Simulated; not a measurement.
**SiH2 (triplet): correlated methods under varied settings at angle H2–Si1–H3 = 180.0°**

What do other methods and options give for SiH2 (triplet) at this geometry, and how long do they take?

Method: the settings change from run to run; program: unnamed code, Gaussian basis.

10 further runs of the same task are left out: 1 for a mislabelled method, 5 that didn't finish, 4 set aside as unsound or not needed.

### Step 1. What is computed

The geometry derives from a PBE0/def2-TZVP stationary point (not a proven minimum). One angle is set to the value named; bond lengths are kept.

3 atoms, charge 0, spin multiplicity 3.

Atoms are counted from 1 here; the program's logs count them from 0.

Bond lengths: Si1–H2 1.486 Å, Si1–H3 1.486 Å. Angles: H2–Si1–H3 180.0°.

### Step 2. CASCI(4,7)/cc-pVDZ

in.yaml reads:

```yaml
crystal:
  periodic: [false, false, false]
  atoms:
    - {symbol: Si, position_ang: [0.000000, 0.000000, 0.000000]}
    - {symbol: H, position_ang: [0.000000, 0.000000, -1.486027]}
    - {symbol: H, position_ang: [0.000000, 0.000000, 1.486027]}
basis:
  gaussian: {orbitals: cc-pVDZ}
magnetization: {spin_polarized: false, initial_magnetization: 2}
correlation: {active_space: {window: {electrons: 4, orbitals: 7}, fixed_orbitals: true, states: [{multiplicity: 3, weights: [1, 1, 0.5]}, {multiplicity: 5, weights: [1]}]}}
scf: {lower_state_search: full}
```

On the command line:

```console
dft run in.yaml --threads 1 --pin off --events-out ev --progress --plain --max-ram 2393MiB
```

The program printed:

```text
Functional definition: HF
  name "HF"
  cite "Fock, Z. Phys. 61, 126 (1930) doi:10.1007/BF01340294"
  parent pbe
  exchange = exact_x
  correlation = 0
489 factors; integrals over basis functions are off by at most 1.7e-7 eV
mean field evaluation 1: about -7889.6358 eV, gradient 7.6e0 eV
mean field evaluation 2: about -7889.6361 eV, gradient 7.6e0 eV
mean field evaluation 4: about -7890.0385 eV, gradient 3.5e-1 eV
mean field evaluation 8: about -7890.0392 eV, gradient 1.2e-5 eV
mean field evaluation 16: about -7890.0385 eV, gradient 5.1e-2 eV
mean field evaluation 32: about -7888.6795 eV, gradient 6.1e-2 eV
mean field evaluation 64: about -7866.4196 eV, gradient 1.7e1 eV
mean field -7890.03921513 eV, -289.9535930953 hartree, gradient 2.5e-6 eV, S^2 2.000000; 7 other end points of the search recorded, 0 dependent functions left out
reference -7890.03921513 eV, -289.9535930953 hartree; 9, 7 occupied and 19, 21 virtual orbitals, 489 factors
state -7890.28839518 eV, -289.9627502934 hartree
state -7888.59272846 eV, -289.9004356909 hartree
state -7888.59272846 eV, -289.9004356909 hartree
state -7884.51608309 eV, -289.7506217367 hartree
Total energy: -7887.91244885 eV, -289.8754358761 hartree
```

Run time: 0.3 s. Hardware: 1 thread of Arm Neoverse V1, shared host.

From the report: 34 determinants; active occupations (of the averaged states) 1.70, 0.86, 0.72, 0.71, 0.00, 0.00, 0.00.

### Step 3. CASCI(2,4)/cc-pVDZ

in.yaml reads:

```yaml
crystal:
  periodic: [false, false, false]
  atoms:
    - {symbol: Si, position_ang: [0.000000, 0.000000, 0.000000]}
    - {symbol: H, position_ang: [0.000000, 0.000000, -1.486027]}
    - {symbol: H, position_ang: [0.000000, 0.000000, 1.486027]}
basis:
  gaussian: {orbitals: cc-pVDZ}
magnetization: {spin_polarized: false, initial_magnetization: 2}
correlation: {active_space: {window: {electrons: 2, orbitals: 4}, fixed_orbitals: true}}
accuracy: high
```

Same command.

The program printed:

```text
Functional definition: HF
  name "HF"
  cite "Fock, Z. Phys. 61, 126 (1930) doi:10.1007/BF01340294"
  parent pbe
  exchange = exact_x
  correlation = 0
526 factors; integrals over basis functions are off by at most 3.5e-9 eV
mean field evaluation 1: about -7889.6344 eV, gradient 7.6e0 eV
mean field evaluation 2: about -7889.6349 eV, gradient 7.6e0 eV
mean field evaluation 4: about -7890.0370 eV, gradient 3.6e-1 eV
mean field evaluation 8: about -7890.0392 eV, gradient 7.6e-4 eV
mean field evaluation 16: about -7889.9061 eV, gradient 1.4e0 eV
mean field -7890.03921515 eV, -289.9535930960 hartree, gradient 1.5e-8 eV, S^2 2.000000; 2 other end points of the search recorded, 0 dependent functions left out
reference -7890.03921515 eV, -289.9535930960 hartree; 9, 7 occupied and 19, 21 virtual orbitals, 526 factors
state -7890.03921515 eV, -289.9535930960 hartree
Total energy: -7890.03921515 eV, -289.9535930960 hartree
```

It took 0.27 s on 1 thread of Arm Neoverse V1, shared host.

From the report: 2 determinants; active occupations 1.00, 1.00, 0.00, 0.00. With so small a space the active step adds no correlation: the energy is the mean field's.

### Step 4. MP2 on UHF/def2-SVP

in.yaml reads:

```yaml
crystal:
  periodic: [false, false, false]
  atoms:
    - {symbol: Si, position_ang: [0.000000, 0.000000, 0.000000]}
    - {symbol: H, position_ang: [0.000000, 0.000000, -1.486027]}
    - {symbol: H, position_ang: [0.000000, 0.000000, 1.486027]}
basis:
  gaussian: {orbitals: def2-SVP, fitting: {mean_field: def2-universal-jkfit}}
magnetization: {spin_polarized: true, initial_magnetization: 2}
correlation: {method: mp2, electrons: outside_noble_gas}
```

Launched as before.

The program printed:

```text
Functional definition: HF
  name "HF"
  cite "Fock, Z. Phys. 61, 126 (1930) doi:10.1007/BF01340294"
  parent pbe
  exchange = exact_x
  correlation = 0
164 factors; integrals over basis functions are off by at most 3.5e-1 eV
mean field evaluation 1: about -7887.1744 eV, gradient 6.3e0 eV
mean field evaluation 2: about -7887.7079 eV, gradient 2.6e0 eV
mean field evaluation 4: about -7887.8721 eV, gradient 3.8e-1 eV
mean field evaluation 8: about -7887.8756 eV, gradient 3.0e-6 eV
mean field -7887.87557005 eV, -289.8740806052 hartree, gradient 3.0e-6 eV, S^2 2.085722; 0 other end points of the search recorded, 0 dependent functions left out
5 core orbitals not correlated: weight in the atoms' cores, before any rotation towards them, 1.000 or more for the frozen orbitals, at most 0.000 for the correlated occupied ones
reference -7887.87557005 eV, -289.8740806052 hartree; 4, 2 occupied and 19, 21 virtual orbitals, 164 factors
second order -1.98917994 eV of doubles, -0.00000000 eV of singles
Total energy: -7889.86474999 eV, -289.9471816196 hartree
```

Wall time 0.09 s (1 thread of Arm Neoverse V1, shared host).

From the report: ⟨S²⟩ of the determinant 2.086 (pure triplet: 2.00).

### Step 5. CCSD(T)/cc-pVDZ

in.yaml reads:

```yaml
crystal:
  periodic: [false, false, false]
  atoms:
    - {symbol: Si, position_ang: [0.000000, 0.000000, 0.000000]}
    - {symbol: H, position_ang: [0.000000, 0.000000, -1.486027]}
    - {symbol: H, position_ang: [0.000000, 0.000000, 1.486027]}
basis:
  gaussian: {orbitals: cc-pVDZ}
magnetization: {spin_polarized: false, initial_magnetization: 2}
hamiltonian: {xc: {name: PBE}}
correlation: {method: ccsd_t, electrons: outside_noble_gas}
output: {forces: true}
```

Same command.

The program printed:

```text
Functional definition: PBE
  name "PBE"
  cite "Perdew, Burke & Ernzerhof, Phys. Rev. Lett. 77, 3865 (1996) doi:10.1103/PhysRevLett.77.3865"
  parent pbe
  parameter kappa = 0.804
  parameter beta = 0.06672455060314922
  exchange = pbe_x(kappa = kappa, mu = beta*pi^2/3)
  correlation = pbe_c(beta = beta)
273 factors; integrals over basis functions are off by at most 1.0e-3 eV
mean field evaluation 1: about -7901.6421 eV, gradient 6.7e0 eV
mean field evaluation 2: about -7901.6401 eV, gradient 6.7e0 eV
mean field evaluation 4: about -7901.8702 eV, gradient 2.4e-1 eV
mean field evaluation 8: about -7901.8703 eV, gradient 7.5e-5 eV
mean field evaluation 16: about -7899.6180 eV, gradient 1.1e1 eV
mean field -7901.87025842 eV, -290.3883759169 hartree, gradient 1.6e-6 eV, S^2 2.000000; 0 other end points of the search recorded, 0 dependent functions left out
5 core orbitals not correlated: weight in the atoms' cores, before any rotation towards them, 1.000 or more for the frozen orbitals, at most 0.000 for the correlated occupied ones
reference -7889.87445416 eV, -289.9475382415 hartree; 4, 2 occupied and 19, 21 virtual orbitals, 273 factors
second order -2.33112865 eV of doubles, -0.21113782 eV of singles
cycle   1  -2.98727297 eV  change   -4.4e-1 eV  update   5.4e-2
cycle   2  -3.14909330 eV  change   -1.6e-1 eV  update   2.1e-2
cycle   3  -3.16061960 eV  change   -1.2e-2 eV  update   5.6e-3
cycle   4  -3.16218674 eV  change   -1.6e-3 eV  update   1.9e-3
cycle   5  -3.16194517 eV  change    2.4e-4 eV  update   8.2e-4
cycle   6  -3.16204732 eV  change   -1.0e-4 eV  update   3.0e-4
cycle   7  -3.16218687 eV  change   -1.4e-4 eV  update   7.4e-5
cycle   8  -3.16217312 eV  change    1.4e-5 eV  update   2.0e-5
cycle   9  -3.16216857 eV  change    4.6e-6 eV  update   4.7e-6
cycle  10  -3.16217057 eV  change   -2.0e-6 eV  update   1.3e-6
cycle  11  -3.16217071 eV  change   -1.4e-7 eV  update   3.2e-7
perturbative correction -0.07183363 eV, -0.0026398373 hartree
the calculation of the forces begins
Total energy: -7893.10845850 eV, -290.0663857089 hartree
Atom 0 at     0.000000     0.000000     0.000000 Å, force     0.000000    -0.000000     0.000000 eV/Å
Atom 1 at     0.000000     0.000000    -1.486027 Å, force     0.000000    -0.000000     0.241159 eV/Å
Atom 2 at     0.000000     0.000000     1.486027 Å, force    -0.000000     0.000000    -0.241159 eV/Å
Dipole moment:     0.000000     0.000000     0.000000 e Å
```

Wall time 1.3 s (1 thread of Arm Neoverse V1, shared host).

From the report: correlation -3.2340 eV; T1 0.035; largest double amplitude 0.09. The orbitals are Kohn-Sham ones, so correlation energy and T1 don't compare with those on Hartree-Fock orbitals.

### Step 6. CCSD(T) on ROHF/def2-SVPD

in.yaml reads:

```yaml
crystal:
  periodic: [false, false, false]
  atoms:
    - {symbol: Si, position_ang: [0.000000, 0.000000, 0.000000]}
    - {symbol: H, position_ang: [0.000000, 0.000000, -1.486027]}
    - {symbol: H, position_ang: [0.000000, 0.000000, 1.486027]}
basis:
  gaussian: {orbitals: def2-SVPD}
magnetization: {spin_polarized: false, initial_magnetization: 2}
correlation: {method: ccsd_t, electrons: all}
```

Same command.

The program printed:

```text
Functional definition: HF
  name "HF"
  cite "Fock, Z. Phys. 61, 126 (1930) doi:10.1007/BF01340294"
  parent pbe
  exchange = exact_x
  correlation = 0
388 factors; integrals over basis functions are off by at most 1.1e-3 eV
mean field evaluation 1: about -7887.1377 eV, gradient 7.4e0 eV
mean field evaluation 2: about -7887.1377 eV, gradient 7.4e0 eV
mean field evaluation 4: about -7887.5339 eV, gradient 3.7e-1 eV
mean field evaluation 8: about -7887.5350 eV, gradient 1.2e-5 eV
mean field evaluation 16: about -7887.5349 eV, gradient 5.8e-2 eV
mean field evaluation 32: about -7887.5337 eV, gradient 5.6e-2 eV
mean field -7887.53495511 eV, -289.8615632371 hartree, gradient 1.9e-6 eV, S^2 2.000000; 3 other end points of the search recorded, 0 dependent functions left out
mean field evaluation 64: about -7887.1800 eV, gradient 6.3e0 eV
determinant -7887.53495511 eV, -289.8615632371 hartree, with singles and doubles -7890.96161017 eV, -289.9874904878 hartree
determinant -7886.28424398 eV, -289.8156004507 hartree, with singles and doubles -7889.41365651 eV, -289.9306042403 hartree
reference -7887.53495511 eV, -289.8615632371 hartree; 9, 7 occupied and 31, 33 virtual orbitals, 388 factors
second order -2.61533776 eV of doubles, -0.13832767 eV of singles
cycle   1  -3.41046002 eV  change   -1.3e-1 eV  update   1.3e-2
cycle   2  -3.41580264 eV  change   -5.3e-3 eV  update   3.3e-3
cycle   3  -3.41687018 eV  change   -1.1e-3 eV  update   8.5e-4
cycle   4  -3.41703364 eV  change   -1.6e-4 eV  update   2.3e-4
cycle   5  -3.41701210 eV  change    2.2e-5 eV  update   8.4e-5
cycle   6  -3.41700978 eV  change    2.3e-6 eV  update   3.0e-5
cycle   7  -3.41700971 eV  change    7.5e-8 eV  update   1.0e-5
perturbative correction -0.09267874 eV, -0.0034058810 hartree
Total energy: -7891.04464356 eV, -289.9905419087 hartree
```

Run time: 1.6 s. Hardware: 1 thread of Arm Neoverse V1, shared host.

From the report: correlation -3.5097 eV; T1 0.021; largest double amplitude 0.08.

[end of part 1 of 2]
